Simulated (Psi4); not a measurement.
# C3HN (cyanoacetylene) at HF/3-21G

What is the vertical electron affinity of C3HN (cyanoacetylene) at HF/3-21G? 

Program for the calculation: Psi4 1.11.

4 further runs of the same task are left out: 4 set aside as unsound or not needed.

**Experimental background.**

From NIST CCCBDB, for the gas: dipole moment 3.72 D.

The runs below are set against these values where they give the same quantity.

### 1 The system as given

The species is C3HN (5 atoms), meant as a singlet with charge 0. As SMILES, `C#CC#N`. The shape is that of a PBE0-D4/def2-TZVP optimisation.

Bond lengths: C1–C2 1.201 Å, C2–C3 1.369 Å, C3–N4 1.154 Å, C1–H5 1.066 Å. Angles: C1–C2–C3 180.0°, C2–C3–N4 180.0°, C2–C1–H5 179.9°.

### 2 A single-point energy at HF/3-21G

Input file job.in:

```
memory 1600 MB

molecule molecule1 {
  0 1
  C     -0.137800     1.253000     0.148800
  C     -0.000300     0.068900     0.002100
  C      0.157500    -1.280600    -0.165000
  N      0.291100    -2.418400    -0.305600
  H     -0.260600     2.303500     0.278300
  units angstrom
  symmetry c1
  no_reorient
  no_com
}

set puream true
set e_convergence 1e-09
set d_convergence 1e-08
set scf_type pk

energy_value, wavefunction = energy('scf/3-21G', return_wfn=True)
oeprop(wavefunction, 'QUADRUPOLE', 'LOWDIN_CHARGES', 'MULLIKEN_CHARGES')
```

Command:

```sh
psi4 -i job.in -o job.out -n 1
```

job.out (excerpt; [...] marks lines left out):

```text
[...]
  Running in c1 symmetry.
[...]
  Nuclear repulsion =   77.250015080974151
[...]
  Multiplicity = 1
[...]
  Nalpha       = 13
  Nbeta        = 13
[...]
    Number of basis functions: 38
[...]
   @RHF iter   1:  -167.55741789990441   -1.09004e+00   8.22505e-03 DIIS/ADIIS
[...]
   @RHF iter  11:  -167.61262505317569   -9.94760e-13   3.27153e-09 DIIS
[...]
    Orbital Energies [Eh]
    ---------------------
    Doubly Occupied:
       1A    -15.540717     2A    -11.260269     3A    -11.248443
       4A    -11.245392     5A     -1.271232     6A     -1.096879
       7A     -0.903952     8A     -0.751947     9A     -0.578257
      10A     -0.551965    11A     -0.551965    12A     -0.424871
      13A     -0.424871
[...]
  @RHF Final Energy:  -167.61262505317569
   => Energetics <=
    Nuclear Repulsion Energy =             77.2500150809741513
    One-Electron Energy =                -378.0237601165173373
    Two-Electron Energy =                 133.1611199823674951
    Total Energy =                       -167.6126250531756909
[...]
 Multipole Moments:
 ------------------------------------------------------------------------------------
     Multipole            Electronic (a.u.)      Nuclear  (a.u.)        Total (a.u.)
 ------------------------------------------------------------------------------------
 L = 1.  Multiply by 2.5417464519 to convert [e a0] to [Debye]
 Dipole X            :         -3.7562742            3.5781964           -0.1780778
 Dipole Y            :         28.6917749          -27.1695374            1.5222376
 Dipole Z            :          3.8645584           -3.6764622            0.1880962
 Magnitude           :                                                    1.5441176
 L = 2.  Multiply by 1.3450342976 to convert [e a0^2] to [Debye ang]
 Quadrupole XX       :        -20.4531728            3.2991565          -17.1540163
 Quadrupole XY       :         27.9876878          -27.7633764            0.2243114
[...]
  Mulliken Charges: (a.u.)
   Center  Symbol    Alpha    Beta     Spin     Total
       1     C     3.09274  3.09274  0.00000 -0.18548
       2     C     3.00537  3.00537  0.00000 -0.01074
       3     C     2.85080  2.85080  0.00000  0.29839
       4     N     3.74666  3.74666  0.00000 -0.49331
       5     H     0.30443  0.30443  0.00000  0.39113
   Total alpha = 13.00000, Total beta = 13.00000, Total charge =  0.00000
  Lowdin Charges: (a.u.)
   Center  Symbol    Alpha    Beta     Spin     Total
       1     C     3.02465  3.02465  0.00000 -0.04930
[...]
```

It took 3.3 s on 1 thread of AMD EPYC 7R43 (Zen 3), shared host; peak memory 0.18 GiB.

### 3 The doublet anion at the same level

Input file c3hn.xyz:

```xyz
5
C3HN
C     -0.137800     1.253000     0.148800
C     -0.000300     0.068900     0.002100
C      0.157500    -1.280600    -0.165000
N      0.291100    -2.418400    -0.305600
H     -0.260600     2.303500     0.278300
```

Input file job.py:

```python
import psi4

psi4.set_memory('1600 MB')
psi4.set_num_threads(1)
psi4.set_output_file('c3hn.out', False)

with open('c3hn.xyz') as f:
    atoms = ''.join(f.readlines()[2:])
molecule = psi4.geometry('-1 2\n' + atoms + 'symmetry c1\nno_reorient\nno_com')

psi4.set_options({
    'basis': '3-21G',
    'reference': 'uhf',
    'puream': True,
    'e_convergence': 1e-09,
    'd_convergence': 1e-08,
    'scf_type': 'pk',
    'maxiter': 100,
})

result, w = psi4.energy('hf', return_wfn=True)
psi4.oeprop(w, 'MULLIKEN_CHARGES', 'WIBERG_LOWDIN_INDICES', 'LOWDIN_CHARGES')
print('E =', round(result, 9))
```

Command:

```sh
python job.py
```

c3hn.out (excerpt; [...] marks lines left out):

```text
[...]
  Running in c1 symmetry.
[...]
  Nuclear repulsion =   77.250015080974151
[...]
  Multiplicity = 2
[...]
  Nalpha       = 14
  Nbeta        = 13
[...]
    Number of basis functions: 38
[...]
   @UHF iter   1:  -167.44681250958845   -9.79437e-01   1.03967e-02 DIIS/ADIIS
[...]
   @UHF iter  24:  -167.53544237069002   -1.81899e-12   6.73768e-09 DIIS
[...]
   @S^2 Observed:                8.116173112E-01
[...]
  @UHF Final Energy:  -167.53544237069002
   => Energetics <=
    Nuclear Repulsion Energy =             77.2500150809741513
    One-Electron Energy =                -385.3368831717257308
    Two-Electron Energy =                 140.5514257200615589
    Total Energy =                       -167.5354423706900207
  UHF NO Occupations:
  HONO-2 :   12  A 1.9962099
  HONO-1 :   13  A 1.9765375
[...]
 Multipole Moments:
 ------------------------------------------------------------------------------------
     Multipole            Electronic (a.u.)      Nuclear  (a.u.)        Total (a.u.)
 ------------------------------------------------------------------------------------
 L = 1.  Multiply by 2.5417464519 to convert [e a0] to [Debye]
 Dipole X            :         -3.8351360            3.5781964           -0.2569396
 Dipole Y            :         29.2303268          -27.1695374            2.0607894
 Dipole Z            :          3.9430221           -3.6764622            0.2665599
 Magnitude           :                                                    2.0937825
[...]
  Mulliken Charges: (a.u.)
   Center  Symbol    Alpha    Beta     Spin     Total
       1     C     3.65660  2.83464  0.82195 -0.49124
       2     C     2.97200  3.15384 -0.18184 -0.12584
       3     C     2.90609  3.01684 -0.11075  0.07707
       4     N     4.11820  3.57782  0.54037 -0.69602
       5     H     0.34712  0.41686 -0.06974  0.23603
   Total alpha = 14.00000, Total beta = 13.00000, Total charge = -1.00000
  Lowdin Charges: (a.u.)
   Center  Symbol    Alpha    Beta     Spin     Total
       1     C     3.50553  2.88977  0.61576 -0.39530
[...]
```

The script printed:

```text
E = -167.535442371
```

Run time: 2.5 s. Hardware: 1 thread of AMD EPYC 7R43 (Zen 3), shared host; peak memory 0.17 GiB.

### 4 What came out

Level: HF/3-21G.

| quantity | value |
| --- | --- |
| singlet C3HN: total energy | -167.61263 Eh |
| singlet C3HN: dipole moment | 3.92 D |
| singlet C3HN: HOMO energy | -11.56 eV |
| singlet C3HN: LUMO energy | 2.84 eV |
| singlet C3HN: HOMO–LUMO gap | 14.40 eV |
| doublet anion: total energy | -167.53544 Eh |
| doublet anion: HOMO energy (highest over α and β) | 1.39 eV |
| doublet anion: LUMO energy (lowest over α and β) | 9.90 eV |
| doublet anion: ⟨S²⟩ | 0.812 |
| vertical electron affinity (to the doublet anion) | -2.100 eV |

In words: The anion lies 2.10 eV (48 kcal/mol) above the neutral: the electron isn't bound at this level, and such a value depends on the basis. Without diffuse functions anions come out too high. Hartree–Fock misses the correlation that binds many anions. At HF/3-21G: Experiment gives 3.72 D for the dipole moment (NIST CCCBDB), so the computed value is 0.20 D (6 %) too high. Mulliken charges (doublet anion) run from -0.70 on N4 to +0.24 on H5. The HOMO (doublet anion) lies at positive energy, 1.39 eV: the electron is unbound at this level or held by a compact basis; values depend on the basis.
